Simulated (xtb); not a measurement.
xtb input (GFN2-xTB):

```bash
xtb mol.xyz --gfn 2 --ohess tight --chrg 0 --uhf 1
```
mol.xyz:
```
10

C     -0.19472355    -0.45300861     0.11855871
C      1.23487620    -0.05431966     0.06237289
C     -1.09046002     0.80148803     0.07241378
H     -0.43472625    -1.06599497     0.98050732
H     -0.48562144    -1.09719266    -0.77883352
H      1.88534403    -0.96212447     0.11156805
Cl    -2.83223484     0.30747228     0.04950512
H      1.51481729     0.51233324    -0.80911658
H      1.45263247     0.52362424     1.00610221
H     -0.97459865     1.42138898    -0.76424219
```

Output:

```
-----------------------------------------------------------
     |                   =====================                   |
     |                           x T B                           |
     |                   =====================                   |
     |                         S. Grimme                         |
     |          Mulliken Center for Theoretical Chemistry        |
     |                    University of Bonn                     |
      -----------------------------------------------------------

   xtb is free software: you can redistribute it and/or modify it under
   the terms of the GNU Lesser General Public License as published by
   the Free Software Foundation, either version 3 of the License, or
   (at your option) any later version.

   xtb is distributed in the hope that it will be useful,
   but WITHOUT ANY WARRANTY; without even the implied warranty of
   MERCHANTABILITY or FITNESS FOR A PARTICULAR PURPOSE.  See the
   GNU Lesser General Public License for more details.

   Cite this work as:
   * C. Bannwarth, E. Caldeweyher, S. Ehlert, A. Hansen, P. Pracht,
     J. Seibert, S. Spicher, S. Grimme, WIREs Comput. Mol. Sci., 2020, 11,
     e01493. DOI: 10.1002/wcms.1493

   for GFN2-xTB:
   * C. Bannwarth, S. Ehlert and S. Grimme., J. Chem. Theory Comput., 2019,
     15, 1652-1671. DOI: 10.1021/acs.jctc.8b01176
   for GFN1-xTB:
   * S. Grimme, C. Bannwarth, P. Shushkov, J. Chem. Theory Comput., 2017,
     13, 1989-2009. DOI: 10.1021/acs.jctc.7b00118
   for GFN0-xTB:
   * P. Pracht, E. Caldeweyher, S. Ehlert, S. Grimme, ChemRxiv, 2019, preprint.
     DOI: 10.26434/chemrxiv.8326202.v1
   for GFN-FF:
   * S. Spicher and S. Grimme, Angew. Chem. Int. Ed., 2020, 59, 15665-15673.
     DOI: 10.1002/anie.202004239

   for ALPB and GBSA implicit solvation:
   * S. Ehlert, M. Stahn, S. Spicher, S. Grimme, J. Chem. Theory Comput.,
     2021, 17, 4250-4261. DOI: 10.1021/acs.jctc.1c00471

   for ddCOSMO and CPCM-X implicit solvation:
   * M. Stahn, S. Ehlert, S. Grimme, J. Phys. Chem. A,
     2023, XX, XXXX-XXXX. DOI: 10.1021/acs.jpca.3c04382

   for DFT-D4:
   * E. Caldeweyher, C. Bannwarth and S. Grimme, J. Chem. Phys., 2017,
     147, 034112. DOI: 10.1063/1.4993215
   * E. Caldeweyher, S. Ehlert, A. Hansen, H. Neugebauer, S. Spicher,
     C. Bannwarth and S. Grimme, J. Chem. Phys., 2019, 150, 154122.
     DOI: 10.1063/1.5090222
   * E. Caldeweyher, J.-M. Mewes, S. Ehlert and S. Grimme, Phys. Chem. Chem. Phys.
     2020, 22, 8499-8512. DOI: 10.1039/D0CP00502A

   for sTDA-xTB:
   * S. Grimme and C. Bannwarth, J. Chem. Phys., 2016, 145, 054103.
     DOI: 10.1063/1.4959605

   in the mass-spec context:
   * V. Asgeirsson, C. Bauer and S. Grimme, Chem. Sci., 2017, 8, 4879.
[...]
     1   6 C        2   6 C                                       1.5273685
     1   6 C        3   6 C                                       1.4784627
     1   6 C        4   1 H                                       1.0937524
     1   6 C        5   1 H                                       1.1021995
     2   6 C        6   1 H                                       1.0868811
     3   6 C        7  17 Cl                                      1.6961291 (max)
     2   6 C        8   1 H                                       1.0869991
     2   6 C        9   1 H                                       1.0867284
     3   6 C       10   1 H                                       1.0745365 (min)

 * 3 distinct bonds (by element types)

   Z      Z             #   av. dist./Å        max./Å        min./Å
   1 H    6 C           6     1.0885162     1.1021995     1.0745365
   6 C    6 C           2     1.5029156     1.5273685     1.4784627
   6 C   17 Cl          1     1.6961291     1.6961291     1.6961291

           -------------------------------------------------
          |               Frequency Printout                |
           -------------------------------------------------
 projected vibrational frequencies (cm⁻¹)
eigval :       -0.00    -0.00    -0.00     0.00     0.00     0.00
eigval :       42.58   211.11   231.58   340.68   364.56   774.59
eigval :      825.86   972.90  1053.12  1076.56  1156.88  1199.29
eigval :     1225.53  1326.79  1408.60  1455.47  1496.09  1501.26
eigval :     2821.43  2956.12  3042.69  3044.37  3048.64  3111.69
 reduced masses (amu)
   1: 10.48   2: 20.23   3: 13.18   4: 12.09   5: 26.99   6: 28.19   7: 11.76   8:  2.20
   9: 10.43  10:  5.41  11: 17.78  12:  8.74  13:  8.29  14:  6.67  15:  3.54  16:  8.35
  17:  7.43  18:  4.01  19:  2.96  20:  5.49  21:  3.06  22:  1.82  23:  1.54  24:  1.57
  25:  1.75  26:  1.67  27:  1.96  28:  1.84  29:  1.36  30:  1.82
 IR intensities (km·mol⁻¹)
   1:  0.19   2:  0.11   3:  0.33   4:  0.24   5:  0.24   6:  0.25   7:  0.29   8:  0.64
   9:  6.65  10: 29.87  11:  1.28  12:  4.88  13:  2.98  14: 11.55  15:  1.68  16:  0.46
  17:  0.34  18: 30.74  19: 10.86  20:  8.35  21:  2.12  22:  4.50  23:  4.43  24:  3.72
  25: 23.48  26: 19.49  27: 32.40  28: 31.19  29: 17.58  30: 11.43
 Raman intensities (Ä⁴*amu⁻¹)
   1:  0.00   2:  0.00   3:  0.00   4:  0.00   5:  0.00   6:  0.00   7:  0.00   8:  0.00
   9:  0.00  10:  0.00  11:  0.00  12:  0.00  13:  0.00  14:  0.00  15:  0.00  16:  0.00
  17:  0.00  18:  0.00  19:  0.00  20:  0.00  21:  0.00  22:  0.00  23:  0.00  24:  0.00
  25:  0.00  26:  0.00  27:  0.00  28:  0.00  29:  0.00  30:  0.00
 output can be read by thermo (or use thermo option).
 writing <g98.out> molden fake output.
 recommended (thermochemical) frequency scaling factor: 1.0
           -------------------------------------------------
          |             Thermodynamic Functions             |
           -------------------------------------------------

c1  symmetry found (for desy threshold:  0.10E+00) used in thermo

          ...................................................
          :                      SETUP                      :
          :.................................................:
          :  # frequencies                          24      :
          :  # imaginary freq.                       0      :
          :  linear?                             false      :
          :  only rotor calc.                    false      :
          :  symmetry                               c1      :
          :  rotational number                       1      :
          :  scaling factor                  1.0000000      :
          :  rotor cutoff                   50.0000000 cm⁻¹ :
Note: The following floating-point exceptions are signalling: IEEE_UNDERFLOW_FLAG IEEE_DENORMAL
normal termination of xtb
          :  imag. cutoff                  -20.0000000 cm⁻¹ :
          :.................................................:

    mode    ω/cm⁻¹     T·S(HO)/kcal·mol⁻¹    T·S(FR)/kcal·mol⁻¹   T·S(vib)
   ------------------------------------------------------------------------
       1     42.58    -1.53113 ( 34.46%)    -1.10336 ( 65.54%)    -1.25077
       2    211.11    -0.60646 ( 99.69%)    -0.62970 (  0.31%)    -0.60653
       3    231.58    -0.55654 ( 99.78%)    -0.60229 (  0.22%)    -0.55664
   ------------------------------------------------------------------------

   temp. (K)  partition function   enthalpy   heat capacity  entropy
                                   cal/mol     cal/K/mol   cal/K/mol   J/K/mol
 298.15  VIB   20.3                 1860.315     11.525     11.281
         ROT  0.669E+05              888.752      2.981     25.061
         INT  0.136E+07             2749.067     14.506     36.342
         TR   0.661E+27             1481.254      4.968     38.942
         TOT                        4230.3213    19.4742    75.2838   314.9872

       T/K    H(0)-H(T)+PV         H(T)/Eh          T*S/Eh         G(T)/Eh
   ------------------------------------------------------------------------
    298.15    0.674145E-02    0.857674E-01    0.357697E-01    0.499977E-01
   ------------------------------------------------------------------------

         :::::::::::::::::::::::::::::::::::::::::::::::::::::
         ::                  THERMODYNAMIC                  ::
         :::::::::::::::::::::::::::::::::::::::::::::::::::::
         :: total free energy         -13.907971447859 Eh   ::
         ::.................................................::
         :: total energy              -13.957969147136 Eh   ::
         :: zero point energy           0.079025995826 Eh   ::
         :: G(RRHO) w/o ZPVE           -0.029028296550 Eh   ::
         :: G(RRHO) contrib.            0.049997699276 Eh   ::
         :::::::::::::::::::::::::::::::::::::::::::::::::::::

optimized geometry written to: xtbopt.xyz

           -------------------------------------------------
          | TOTAL ENERGY              -13.957969147136 Eh   |
          | TOTAL ENTHALPY            -13.872201705172 Eh   |
          | TOTAL FREE ENERGY         -13.907971447859 Eh   |
          | GRADIENT NORM               0.000217274271 Eh/α |
          | HOMO-LUMO GAP               5.080417991788 eV   |
           -------------------------------------------------

------------------------------------------------------------------------
------------------------------------------------------------------------
 total:
 SCF:
 ANC optimizer:
 analytical hessian:
```
